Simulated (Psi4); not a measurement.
# TPSS/pcseg-1 run of C2H2F2 (vinylidene fluoride)

Aim: the energy of C2H2F2 (vinylidene fluoride). 

The results are computed with Psi4 1.11.

**What was measured.**

NIST CCCBDB quotes, for the gas: dipole moment 1.38 D.

The runs below are set against these values where they give the same quantity.

## 1. The structure to begin with

C2H2F2: 6 atoms, total charge 0, spin state singlet. As SMILES, `C=C(F)F`. The coordinates come from a PBE0-D4/def2-TZVP relaxation.

Bond lengths: C1–C2 1.315 Å, C2–F3 1.313 Å, C2–F4 1.313 Å, C1–H5 1.079 Å, C1–H6 1.079 Å. Angles: C1–C2–F3 125.2°, C1–C2–F4 125.2°, F3–C2–F4 109.6°, C2–C1–H5 119.7°, C2–C1–H6 119.7°, H5–C1–H6 120.6°.

## 2. The energy at TPSS/pcseg-1

File input.json:

```json
{
  "schema_name": "qcschema_input",
  "schema_version": 1,
  "molecule": {
    "schema_name": "qcschema_molecule",
    "schema_version": 2,
    "symbols": ["C", "C", "F", "F", "H", "H"],
    "geometry": [-0.21901926, 0.890061, -1.0287669, 0.19842124, -0.74568593, 0.79387394, -0.85963641, -0.68710442, 3.03792372, 1.73703625, -2.68737952, 0.64817606, 0.74493004, 0.68143524, -2.81266836, -1.52236337, 2.42792012, -0.72603278],
    "molecular_charge": 0,
    "molecular_multiplicity": 1,
    "fix_symmetry": "c1"
  },
  "driver": "energy",
  "model": {
    "method": "tpss",
    "basis": "pcseg-1"
  },
  "keywords": {
    "puream": true,
    "e_convergence": 1e-09,
    "d_convergence": 1e-08,
    "scf_type": "pk",
    "dft_radial_points": 99,
    "dft_spherical_points": 590
  }
}
```

Started as:

```console
$ psi4 --qcschema input.json -n 1 --memory 1600MB
```

stdout:

```text
[...]
  Running in c1 symmetry.
[...]
  Nuclear repulsion =  118.253191779495239
[...]
  Multiplicity = 1
[...]
  Nalpha       = 16
  Nbeta        = 16
[...]
    Number of basis functions: 66
[...]
   @RKS iter   1:  -276.74529565076296    9.16221e-04   1.13651e-02 ADIIS/DIIS
[...]
   @RKS iter  11:  -277.04079011979275   -4.54747e-13   4.31600e-09 DIIS
[...]
    Orbital Energies [Eh]
    ---------------------
    Doubly Occupied:
       1A    -24.446177     2A    -24.446136     3A    -10.155997
       4A     -9.997955     5A     -1.231146     6A     -1.170506
       7A     -0.736135     8A     -0.597227     9A     -0.539025
      10A     -0.481465    11A     -0.479990    12A     -0.408590
      13A     -0.399107    14A     -0.391083    15A     -0.368320
      16A     -0.239080
[...]
  @RKS Final Energy:  -277.04079011979275
   => Energetics <=
    Nuclear Repulsion Energy =            118.2531917794952392
    One-Electron Energy =                -616.1577631185870132
    Two-Electron Energy =                 253.3916282608713004
    DFT Exchange-Correlation Energy =     -32.5278470415722509
    Empirical Dispersion Energy =           0.0000000000000000
    VV10 Nonlocal Energy =                  0.0000000000000000
    Total Energy =                       -277.0407901197927458
[...]
 Multipole Moments:
 ------------------------------------------------------------------------------------
     Multipole            Electronic (a.u.)      Nuclear  (a.u.)        Total (a.u.)
 ------------------------------------------------------------------------------------
 L = 1.  Multiply by 2.5417464519 to convert [e a0] to [Debye]
 Dipole X            :          0.7525161           -0.8221528           -0.0696367
 Dipole Y            :         -2.9485264            3.2212958            0.2727694
 Dipole Z            :          3.2854511           -3.5894198           -0.3039686
 Magnitude           :                                                    0.4143059
[...]
```

The result, in JSON:

```text
{
 "driver": "energy",
 "model": {
  "method": "tpss",
  "basis": "pcseg-1"
 },
 "success": true,
 "return_result": -277.04079011979275,
 "properties": {
  "calcinfo_nbasis": 66,
  "calcinfo_nmo": 66,
  "calcinfo_nalpha": 16,
  "calcinfo_nbeta": 16,
  "calcinfo_natom": 6,
  "nuclear_repulsion_energy": 118.25319177949524,
  "return_energy": -277.04079011979275,
  "scf_one_electron_energy": -616.157763118587,
  "scf_two_electron_energy": 253.3916282608713,
  "scf_xc_energy": -32.52784704157225,
  "scf_dipole_moment": [-0.06963669635706726, 0.27276940160002416, -0.3039686215198323],
  "scf_total_energy": -277.04079011979275,
  "scf_iterations": 11
 }
}
```

It took 33 s on 1 thread of Intel Xeon Platinum 8259CL at 2.50GHz (Skylake/Cascade Lake), shared host; peak memory 0.95 GiB.

## 3. Outcome

At TPSS/pcseg-1:

| quantity | value |
| --- | --- |
| total energy | -277.04079 Eh |
| dipole moment | 1.05 D |
| HOMO energy | -6.51 eV |
| LUMO energy | -0.29 eV |
| HOMO–LUMO gap | 6.22 eV |

What this shows: Experiment gives 1.38 D for the dipole moment (NIST CCCBDB), so the computed value is 0.33 D (24 %) too low.
